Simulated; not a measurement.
# CH₄O with CH₂O: structure and interaction energy, part 2 of 4

Gaussian basis. The steps go on from the part before.

### 7 B3LYP-D4/def2-TZVPPD

The input, ab/in.yaml:

```yaml
crystal:
  periodic: [false, false, false]
  atoms:
    - {symbol: C, position_ang: [0.063934, -0.249616, -1.422878]}
    - {symbol: O, position_ang: [0.447953, 0.858959, -0.633149]}
    - {symbol: H, position_ang: [0.945885, -0.880483, -1.536686]}
    - {symbol: H, position_ang: [-0.269608, 0.056352, -2.420571]}
    - {symbol: H, position_ang: [-0.727973, -0.837241, -0.944831]}
    - {symbol: H, position_ang: [-0.313781, 1.436564, -0.540872]}
    - {symbol: C, position_ang: [-0.032442, -0.093392, 1.869253]}
    - {symbol: O, position_ang: [-1.189288, -0.399632, 1.805179]}
    - {symbol: H, position_ang: [0.294779, 0.906835, 2.212642]}
    - {symbol: H, position_ang: [0.780542, -0.798246, 1.611913]}
basis:
  gaussian: {orbitals: "def2-TZVPPD.json"}
hamiltonian: {xc: {name: B3LYP}, dispersion: d4}
```

The input, a/in.yaml:

```yaml
crystal:
  periodic: [false, false, false]
  atoms:
    - {symbol: C, position_ang: [0.063934, -0.249616, -1.422878]}
    - {symbol: O, position_ang: [0.447953, 0.858959, -0.633149]}
    - {symbol: H, position_ang: [0.945885, -0.880483, -1.536686]}
    - {symbol: H, position_ang: [-0.269608, 0.056352, -2.420571]}
    - {symbol: H, position_ang: [-0.727973, -0.837241, -0.944831]}
    - {symbol: H, position_ang: [-0.313781, 1.436564, -0.540872]}
basis:
  gaussian:
    orbitals: "def2-TZVPPD.json"
    ghost_atoms:
      - {symbol: C, position_ang: [-0.032442, -0.093392, 1.869253]}
      - {symbol: O, position_ang: [-1.189288, -0.399632, 1.805179]}
      - {symbol: H, position_ang: [0.294779, 0.906835, 2.212642]}
      - {symbol: H, position_ang: [0.780542, -0.798246, 1.611913]}
hamiltonian: {xc: {name: B3LYP}, dispersion: d4}
```

The input, b/in.yaml:

```yaml
crystal:
  periodic: [false, false, false]
  atoms:
    - {symbol: C, position_ang: [-0.032442, -0.093392, 1.869253]}
    - {symbol: O, position_ang: [-1.189288, -0.399632, 1.805179]}
    - {symbol: H, position_ang: [0.294779, 0.906835, 2.212642]}
    - {symbol: H, position_ang: [0.780542, -0.798246, 1.611913]}
basis:
  gaussian:
    orbitals: "def2-TZVPPD.json"
    ghost_atoms:
      - {symbol: C, position_ang: [0.063934, -0.249616, -1.422878]}
      - {symbol: O, position_ang: [0.447953, 0.858959, -0.633149]}
      - {symbol: H, position_ang: [0.945885, -0.880483, -1.536686]}
      - {symbol: H, position_ang: [-0.269608, 0.056352, -2.420571]}
      - {symbol: H, position_ang: [-0.727973, -0.837241, -0.944831]}
      - {symbol: H, position_ang: [-0.313781, 1.436564, -0.540872]}
hamiltonian: {xc: {name: B3LYP}, dispersion: d4}
```

Each run has its own folder and the same command.

Command:

```bash
dft run in.yaml --threads 4 --pin off --events-out ev --progress --plain --max-ram 9574MiB
```

Log of ab (excerpt; [...] marks lines left out):

```text
Functional definition: B3LYP
  name "B3LYP"
  cite "Stephens, Devlin, Chabalowski & Frisch, J. Phys. Chem. 98, 11623 (1994) doi:10.1021/j100096a001"
  cite "Becke, Phys. Rev. A 38, 3098 (1988) doi:10.1103/PhysRevA.38.3098"
  cite "Lee, Yang & Parr, Phys. Rev. B 37, 785 (1988) doi:10.1103/PhysRevB.37.785"
  cite "Vosko, Wilk & Nusair, Can. J. Phys. 58, 1200 (1980) doi:10.1139/p80-159"
[...]
1070 factors; their error is unknown
[...]
mean field -6267.84651296 eV, -230.3391108524 hartree, gradient 7.8e-5 eV, S^2 0.000000; 0 other end points of the search recorded, 0 dependent functions left out
reference -6267.84680520 eV, -230.3391215918 hartree; 17, 17 occupied and 239, 239 virtual orbitals, 1070 factors
Total energy: -6268.03041787 eV, -230.3458692330 hartree
```

Log of a (excerpt; [...] marks lines left out):

```text
[... 6 set-up lines as earlier in the session ...]
[...]
1036 factors; their error is unknown
[...]
mean field -3150.54638871 eV, -115.7804442681 hartree, gradient 2.4e-5 eV, S^2 0.000000; 0 other end points of the search recorded, 0 dependent functions left out
reference -3150.54661613 eV, -115.7804526255 hartree; 9, 9 occupied and 247, 247 virtual orbitals, 1036 factors
Total energy: -3150.61297546 eV, -115.7828912861 hartree
```

Output in b (excerpt; [...] marks lines left out):

```text
[... 6 set-up lines as earlier in the session ...]
[...]
1022 factors; their error is unknown
[...]
mean field -3117.22660628 eV, -114.5559648487 hartree, gradient 3.0e-5 eV, S^2 0.000000; 0 other end points of the search recorded, 0 dependent functions left out
reference -3117.22682164 eV, -114.5559727631 hartree; 8, 8 occupied and 248, 248 virtual orbitals, 1022 factors
Total energy: -3117.26591068 eV, -114.5574092589 hartree
```

Wall times: 1.8 s (ab), 1.4 s (a), 1.4 s (b) on 4 threads of Intel Xeon Platinum 8488C, shared host.

E(ab) − E(a) − E(b) = -14.62 kJ/mol.

### 8 wB97X-V/def2-TZVPPD

The same edit goes into each in.yaml of step 7 (ab, a, b):

```diff
-hamiltonian: {xc: {name: B3LYP}, dispersion: d4}
+hamiltonian: {xc: {name: wB97X-V}}
```

One command serves all of them, each in its own folder.

Command:

```bash
dft run in.yaml --threads 4 --pin off --events-out ev --progress --plain --max-ram 9574MiB
```

Log of ab (excerpt; [...] marks lines left out):

```text
Functional definition: wB97X-V
  name "wB97X-V"
  cite "Mardirossian & Head-Gordon, Phys. Chem. Chem. Phys. 16, 9904 (2014) doi:10.1039/C3CP54374A"
  cite "Becke, J. Chem. Phys. 107, 8554 (1997) doi:10.1063/1.475007"
  cite "Vydrov & Van Voorhis, J. Chem. Phys. 133, 244103 (2010) doi:10.1063/1.3521275"
[...]
      + integral(e_c_pw_opposite_spin*poly(b97_u_opposite, cos0, cos1)) + vv10(b, c)
1070 factors; their error is unknown
354 factors; integrals over basis functions are off by at most 2.4e-5 eV
[...]
mean field -6265.46782027 eV, -230.2516955084 hartree, gradient 2.7e-5 eV, S^2 0.000000; 0 other end points of the search recorded, 0 dependent functions left out
reference -6265.46781775 eV, -230.2516954156 hartree; 17, 17 occupied and 239, 239 virtual orbitals, 1070 factors
Total energy: -6265.46781775 eV, -230.2516954156 hartree
```

Log of a (excerpt; [...] marks lines left out):

```text
[... 5 set-up lines as earlier in the session ...]
[...]
      + integral(e_c_pw_opposite_spin*poly(b97_u_opposite, cos0, cos1)) + vv10(b, c)
1036 factors; their error is unknown
352 factors; integrals over basis functions are off by at most 3.5e-5 eV
[...]
mean field -3149.29144473 eV, -115.7343259273 hartree, gradient 3.6e-5 eV, S^2 0.000000; 0 other end points of the search recorded, 0 dependent functions left out
reference -3149.29144281 eV, -115.7343258569 hartree; 9, 9 occupied and 247, 247 virtual orbitals, 1036 factors
Total energy: -3149.29144281 eV, -115.7343258569 hartree
```

Log of b (excerpt; [...] marks lines left out):

```text
[... 5 set-up lines as earlier in the session ...]
[...]
      + integral(e_c_pw_opposite_spin*poly(b97_u_opposite, cos0, cos1)) + vv10(b, c)
1022 factors; their error is unknown
352 factors; integrals over basis functions are off by at most 2.7e-5 eV
[...]
mean field -3116.02499354 eV, -114.5118063949 hartree, gradient 4.2e-5 eV, S^2 0.000000; 0 other end points of the search recorded, 0 dependent functions left out
reference -3116.02499162 eV, -114.5118063245 hartree; 8, 8 occupied and 248, 248 virtual orbitals, 1022 factors
Total energy: -3116.02499162 eV, -114.5118063245 hartree
```

Wall times: 3.9 s (ab), 3.4 s (a), 3 s (b) on 4 threads of Intel Xeon Platinum 8488C, shared host; peak memory 0.58 GiB.

Interaction energy, ab − a − b: -14.61 kJ/mol.

### 9 wB97M-V/def2-TZVPPD

The same edit goes into each in.yaml of step 8 (ab, a, b):

```diff
-hamiltonian: {xc: {name: wB97X-V}}
+hamiltonian: {xc: {name: wB97M-V}}
```

Each run has its own folder and the same command.

Command:

```bash
dft run in.yaml --threads 4 --pin off --events-out ev --progress --plain --max-ram 9574MiB
```

Log of ab (excerpt; [...] marks lines left out):

```text
Functional definition: wB97M-V
  name "wB97M-V"
  cite "Mardirossian & Head-Gordon, J. Chem. Phys. 144, 214110 (2016) doi:10.1063/1.4952647"
[... 2 set-up lines as earlier in the session ...]
  # Of w^i u^j: cxij and so on, Table III.
[...]
  gx(w, u) = 1 - cx + cx01*u + cx10*w
[...]
      + integral(e_c_pw_mod_opposite_spin*gos(b97_w_opposite, b97_u_opposite)) + vv10(b, c)
1070 factors; their error is unknown
354 factors; integrals over basis functions are off by at most 2.4e-5 eV
[...]
mean field -6265.01549260 eV, -230.2350727731 hartree, gradient 6.9e-6 eV, S^2 0.000000; 0 other end points of the search recorded, 0 dependent functions left out
reference -6265.01555655 eV, -230.2350751230 hartree; 17, 17 occupied and 239, 239 virtual orbitals, 1070 factors
Total energy: -6265.01555655 eV, -230.2350751230 hartree
```

Output in a (excerpt; [...] marks lines left out):

```text
[... 5 set-up lines as earlier in the session ...]
  # Of w^i u^j: cxij and so on, Table III.
[...]
  gx(w, u) = 1 - cx + cx01*u + cx10*w
[...]
      + integral(e_c_pw_mod_opposite_spin*gos(b97_w_opposite, b97_u_opposite)) + vv10(b, c)
1036 factors; their error is unknown
352 factors; integrals over basis functions are off by at most 3.5e-5 eV
[...]
mean field -3148.89509294 eV, -115.7197602676 hartree, gradient 8.6e-6 eV, S^2 0.000000; 0 other end points of the search recorded, 0 dependent functions left out
reference -3148.89514256 eV, -115.7197620913 hartree; 9, 9 occupied and 247, 247 virtual orbitals, 1036 factors
Total energy: -3148.89514256 eV, -115.7197620913 hartree
```

Log of b (excerpt; [...] marks lines left out):

```text
[... 5 set-up lines as earlier in the session ...]
  # Of w^i u^j: cxij and so on, Table III.
[...]
  gx(w, u) = 1 - cx + cx01*u + cx10*w
[...]
      + integral(e_c_pw_mod_opposite_spin*gos(b97_w_opposite, b97_u_opposite)) + vv10(b, c)
1022 factors; their error is unknown
352 factors; integrals over basis functions are off by at most 2.7e-5 eV
[...]
mean field -3115.96640817 eV, -114.5096534224 hartree, gradient 1.4e-5 eV, S^2 0.000000; 0 other end points of the search recorded, 0 dependent functions left out
reference -3115.96645724 eV, -114.5096552258 hartree; 8, 8 occupied and 248, 248 virtual orbitals, 1022 factors
Total energy: -3115.96645724 eV, -114.5096552258 hartree
```

They took 4.2 s (ab), 3.5 s (a), 3 s (b) on 4 threads of Intel Xeon Platinum 8488C, shared host; peak memory 0.6 GiB.

Interaction energy, ab − a − b: -14.85 kJ/mol.

### 10 B2PLYP/def2-TZVPPD

Each input of step 9 (ab, a, b) changes in the same lines:

```diff
-hamiltonian: {xc: {name: wB97M-V}}
+hamiltonian: {xc: {name: B2PLYP}}
```

Each run has its own folder and the same command.

Command:

```bash
dft run in.yaml --threads 4 --pin off --events-out ev --progress --plain --max-ram 9574MiB
```

ab printed (excerpt; [...] marks lines left out):

```text
Functional definition: B2PLYP
  name "B2PLYP"
  cite "Grimme, J. Chem. Phys. 124, 034108 (2006) doi:10.1063/1.2148954"
[... 2 set-up lines as earlier in the session ...]
[...]
1484 factors; integrals over basis functions are off by at most 1.0e-3 eV
[...]
mean field -6255.59317785 eV, -229.8888090926 hartree, gradient 6.0e-6 eV, S^2 0.000000; 0 other end points of the search recorded, 0 dependent functions left out
4 core orbitals not correlated: weight in the atoms' cores, before any rotation towards them, 1.000 or more for the frozen orbitals, at most 0.000 for the correlated occupied ones
reference -6255.59335791 eV, -229.8888157096 hartree; 13, 13 occupied and 239, 239 virtual orbitals, 1484 factors
second order -27.23896469 eV of doubles, -0.00000000 eV of singles
Total energy: -6262.94787837 eV, -230.1590893517 hartree
```

Output in a (excerpt; [...] marks lines left out):

```text
[... 5 set-up lines as earlier in the session ...]
[...]
1491 factors; integrals over basis functions are off by at most 1.0e-3 eV
[...]
mean field -3144.17521036 eV, -115.5463077822 hartree, gradient 3.4e-6 eV, S^2 0.000000; 0 other end points of the search recorded, 0 dependent functions left out
2 core orbitals not correlated: weight in the atoms' cores, before any rotation towards them, 1.000 or more for the frozen orbitals, at most 0.000 for the correlated occupied ones
reference -3144.17534810 eV, -115.5463128440 hartree; 7, 7 occupied and 247, 247 virtual orbitals, 1491 factors
second order -14.00717897 eV of doubles, -0.00000000 eV of singles
Total energy: -3147.95728642 eV, -115.6852965139 hartree
```

Output in b (excerpt; [...] marks lines left out):

```text
[... 5 set-up lines as earlier in the session ...]
[...]
1493 factors; integrals over basis functions are off by at most 1.0e-3 eV
[...]
mean field -3111.34780815 eV, -114.3399230024 hartree, gradient 5.4e-6 eV, S^2 0.000000; 0 other end points of the search recorded, 0 dependent functions left out
2 core orbitals not correlated: weight in the atoms' cores, before any rotation towards them, 1.000 or more for the frozen orbitals, at most 0.000 for the correlated occupied ones
reference -3111.34793974 eV, -114.3399278381 hartree; 6, 6 occupied and 248, 248 virtual orbitals, 1493 factors
second order -13.11621690 eV of doubles, -0.00000000 eV of singles
Total energy: -3114.88931830 eV, -114.4700710999 hartree
```

Times: 4.1 s (ab), 3.2 s (a), 3.2 s (b) on 4 threads of Intel Xeon Platinum 8488C, shared host; peak memory 0.7 GiB.

E(ab) − E(a) − E(b) = -9.77 kJ/mol.

### 11 BLYP-D4/def2-TZVPPD

The same edit goes into each in.yaml of step 10 (ab, a, b):

```diff
-hamiltonian: {xc: {name: B2PLYP}}
+hamiltonian: {xc: {name: BLYP}, dispersion: d4}
```

One command serves all of them, each in its own folder.

Command:

```bash
dft run in.yaml --threads 4 --pin off --events-out ev --progress --plain --max-ram 9574MiB
```

ab printed (excerpt; [...] marks lines left out):

```text
Functional definition: BLYP
  name "BLYP"
[... 2 set-up lines as earlier in the session ...]
[...]
1070 factors; their error is unknown
[...]
mean field -6265.93524410 eV, -230.2688730171 hartree, gradient 6.5e-5 eV, S^2 0.000000; 0 other end points of the search recorded, 0 dependent functions left out
reference -6265.93563089 eV, -230.2688872316 hartree; 17, 17 occupied and 239, 239 virtual orbitals, 1070 factors
Total energy: -6266.19436591 eV, -230.2783955682 hartree
```

Output in a (excerpt; [...] marks lines left out):

```text
[... 4 set-up lines as earlier in the session ...]
[...]
1036 factors; their error is unknown
[...]
mean field -3149.37130935 eV, -115.7372608982 hartree, gradient 4.3e-5 eV, S^2 0.000000; 0 other end points of the search recorded, 0 dependent functions left out
reference -3149.37161830 eV, -115.7372722518 hartree; 9, 9 occupied and 247, 247 virtual orbitals, 1036 factors
Total energy: -3149.47043038 eV, -115.7409035287 hartree
```

b printed (excerpt; [...] marks lines left out):

```text
[... 4 set-up lines as earlier in the session ...]
[...]
1022 factors; their error is unknown
[...]
mean field -3116.51520140 eV, -114.5298212015 hartree, gradient 4.2e-5 eV, S^2 0.000000; 0 other end points of the search recorded, 0 dependent functions left out
reference -3116.51549068 eV, -114.5298318323 hartree; 8, 8 occupied and 248, 248 virtual orbitals, 1022 factors
Total energy: -3116.57340998 eV, -114.5319603273 hartree
```

They took 1.4 s (ab), 1.2 s (a), 1.1 s (b) on 4 threads of Intel Xeon Platinum 8488C, shared host.

Interaction energy, ab − a − b: -14.52 kJ/mol.

### 12 revPBE-D4/def2-TZVPPD

Each input of step 11 (ab, a, b) changes in the same lines:

```diff
-hamiltonian: {xc: {name: BLYP}, dispersion: d4}
+hamiltonian: {xc: {name: revPBE}, dispersion: d4}
```

The same command starts each run, in its folder.

Command:

```bash
dft run in.yaml --threads 4 --pin off --events-out ev --progress --plain --max-ram 9574MiB
```

ab printed (excerpt; [...] marks lines left out):

```text
Functional definition: revPBE
  name "revPBE"
  cite "Zhang & Yang, Phys. Rev. Lett. 80, 890 (1998) doi:10.1103/PhysRevLett.80.890"
[... 1 set-up line as earlier in the session ...]
[...]
1070 factors; their error is unknown
[...]
mean field -6265.70804416 eV, -230.2605235735 hartree, gradient 2.6e-5 eV, S^2 0.000000; 0 other end points of the search recorded, 0 dependent functions left out
reference -6265.70811149 eV, -230.2605260478 hartree; 17, 17 occupied and 239, 239 virtual orbitals, 1070 factors
Total energy: -6266.11617265 eV, -230.2755220188 hartree
```

a printed (excerpt; [...] marks lines left out):

```text
[... 4 set-up lines as earlier in the session ...]
[...]
1036 factors; their error is unknown
[...]
mean field -3149.40389177 eV, -115.7384582798 hartree, gradient 5.5e-5 eV, S^2 0.000000; 0 other end points of the search recorded, 0 dependent functions left out
reference -3149.40394483 eV, -115.7384602297 hartree; 9, 9 occupied and 247, 247 virtual orbitals, 1036 factors
Total energy: -3149.58412269 eV, -115.7450816442 hartree
```

b printed (excerpt; [...] marks lines left out):

```text
[... 4 set-up lines as earlier in the session ...]
[...]
1022 factors; their error is unknown
[...]
mean field -3116.27934013 eV, -114.5211534600 hartree, gradient 4.8e-5 eV, S^2 0.000000; 0 other end points of the search recorded, 0 dependent functions left out
reference -3116.27939169 eV, -114.5211553546 hartree; 8, 8 occupied and 248, 248 virtual orbitals, 1022 factors
Total energy: -3116.38283640 eV, -114.5249568774 hartree
```

Wall times: 1.6 s (ab), 1.1 s (a), 1.1 s (b) on 4 threads of Intel Xeon Platinum 8488C, shared host.

E(ab) − E(a) − E(b) = -14.40 kJ/mol.

### 13 B97M-V/def2-TZVPPD

The same edit goes into each in.yaml of step 12 (ab, a, b):

```diff
-hamiltonian: {xc: {name: revPBE}, dispersion: d4}
+hamiltonian: {xc: {name: B97M-V}}
```

One command serves all of them, each in its own folder.

Command:

```bash
dft run in.yaml --threads 4 --pin off --events-out ev --progress --plain --max-ram 9574MiB
```

ab printed (excerpt; [...] marks lines left out):

```text
Functional definition: B97M-V
  name "B97M-V"
  cite "Mardirossian & Head-Gordon, J. Chem. Phys. 142, 074111 (2015) doi:10.1063/1.4907719"
[... 2 set-up lines as earlier in the session ...]
  # Of w^i u^j: cxij and so on, Table III.
[...]
  gx(w, u) = cx00 + cx01*u + cx02*u^2 + (cx10 + cx11*u)*w
[...]
  gos(w, u) = cos00 + cos01*u + cos03*u^3 + cos10*w + cos32*w^3*u^2
[...]
      + integral(e_c_pw_mod_opposite_spin*gos(b97_w_opposite, b97_u_opposite)) + vv10(b, c)
1070 factors; their error is unknown
[...]
mean field -6266.23923450 eV, -230.2800444585 hartree, gradient 4.7e-5 eV, S^2 0.000000; 0 other end points of the search recorded, 0 dependent functions left out
reference -6266.23930974 eV, -230.2800472233 hartree; 17, 17 occupied and 239, 239 virtual orbitals, 1070 factors
Total energy: -6266.23930974 eV, -230.2800472233 hartree
```

Output in a (excerpt; [...] marks lines left out):

```text
[... 5 set-up lines as earlier in the session ...]
  # Of w^i u^j: cxij and so on, Table III.
[...]
  gx(w, u) = cx00 + cx01*u + cx02*u^2 + (cx10 + cx11*u)*w
[...]
  gos(w, u) = cos00 + cos01*u + cos03*u^3 + cos10*w + cos32*w^3*u^2
[...]
      + integral(e_c_pw_mod_opposite_spin*gos(b97_w_opposite, b97_u_opposite)) + vv10(b, c)
1036 factors; their error is unknown
[...]
mean field -3149.64771324 eV, -115.7474185536 hartree, gradient 3.0e-5 eV, S^2 0.000000; 0 other end points of the search recorded, 0 dependent functions left out
reference -3149.64777103 eV, -115.7474206774 hartree; 9, 9 occupied and 247, 247 virtual orbitals, 1036 factors
Total energy: -3149.64777103 eV, -115.7474206774 hartree
```

b printed (excerpt; [...] marks lines left out):

```text
[... 5 set-up lines as earlier in the session ...]
  # Of w^i u^j: cxij and so on, Table III.
[...]
  gx(w, u) = cx00 + cx01*u + cx02*u^2 + (cx10 + cx11*u)*w
[...]
  gos(w, u) = cos00 + cos01*u + cos03*u^3 + cos10*w + cos32*w^3*u^2
[...]
      + integral(e_c_pw_mod_opposite_spin*gos(b97_w_opposite, b97_u_opposite)) + vv10(b, c)
1022 factors; their error is unknown
[...]
mean field -3116.42770384 eV, -114.5266057255 hartree, gradient 6.2e-5 eV, S^2 0.000000; 0 other end points of the search recorded, 0 dependent functions left out
reference -3116.42776159 eV, -114.5266078478 hartree; 8, 8 occupied and 248, 248 virtual orbitals, 1022 factors
Total energy: -3116.42776159 eV, -114.5266078478 hartree
```

Times: 4 s (ab), 3.1 s (a), 2.7 s (b) on 4 threads of Intel Xeon Platinum 8488C, shared host.

Interaction energy, ab − a − b: -15.80 kJ/mol.

### 14 HSE06-D4/def2-TZVPPD

Each input of step 13 (ab, a, b) changes in the same lines:

```diff
-hamiltonian: {xc: {name: B97M-V}}
+hamiltonian: {xc: hse06, dispersion: d4}
```

One command serves all of them, each in its own folder.

Command:

```bash
dft run in.yaml --threads 4 --pin off --events-out ev --progress --plain --max-ram 9574MiB
```

Log of ab (excerpt; [...] marks lines left out):

```text
Functional definition: HSE06
  name "HSE06"
  cite "Heyd, Scuseria & Ernzerhof, J. Chem. Phys. 118, 8207 (2003) doi:10.1063/1.1564060"
  cite "Krukau, Vydrov, Izmaylov & Scuseria, J. Chem. Phys. 125, 224106 (2006) doi:10.1063/1.2404663"
  cite "Heyd & Scuseria, J. Chem. Phys. 120, 7274 (2004) doi:10.1063/1.1668634"
  cite "Ernzerhof & Perdew, J. Chem. Phys. 109, 3313 (1998) doi:10.1063/1.476928"
[...]
1070 factors; their error is unknown
115 factors; integrals over basis functions are off by at most 1.3e-6 eV
[...]
mean field -6260.08804797 eV, -230.0539925227 hartree, gradient 7.0e-5 eV, S^2 0.000000; 0 other end points of the search recorded, 0 dependent functions left out
reference -6260.08810147 eV, -230.0539944891 hartree; 17, 17 occupied and 239, 239 virtual orbitals, 1070 factors
Total energy: -6260.17870648 eV, -230.0573241615 hartree
```

Log of a (excerpt; [...] marks lines left out):

```text
[... 6 set-up lines as earlier in the session ...]
[...]
1036 factors; their error is unknown
109 factors; integrals over basis functions are off by at most 1.3e-5 eV
[...]
mean field -3146.60185923 eV, -115.6354854833 hartree, gradient 2.6e-5 eV, S^2 0.000000; 0 other end points of the search recorded, 0 dependent functions left out
reference -3146.60189944 eV, -115.6354869609 hartree; 9, 9 occupied and 247, 247 virtual orbitals, 1036 factors
Total energy: -3146.63229210 eV, -115.6366038705 hartree
```

b printed (excerpt; [...] marks lines left out):

```text
[... 6 set-up lines as earlier in the session ...]
[...]
1022 factors; their error is unknown
108 factors; integrals over basis functions are off by at most 8.5e-6 eV
[...]
mean field -3113.37755701 eV, -114.4145148972 hartree, gradient 2.2e-5 eV, S^2 0.000000; 0 other end points of the search recorded, 0 dependent functions left out
reference -3113.37759706 eV, -114.4145163687 hartree; 8, 8 occupied and 248, 248 virtual orbitals, 1022 factors
Total energy: -3113.39541352 eV, -114.4151711118 hartree
```

Wall times: 1.8 s (ab), 1.5 s (a), 1.4 s (b) on 4 threads of Intel Xeon Platinum 8488C, shared host.

E(ab) − E(a) − E(b) = -14.57 kJ/mol.

(Part 2 of 4 ends here.)
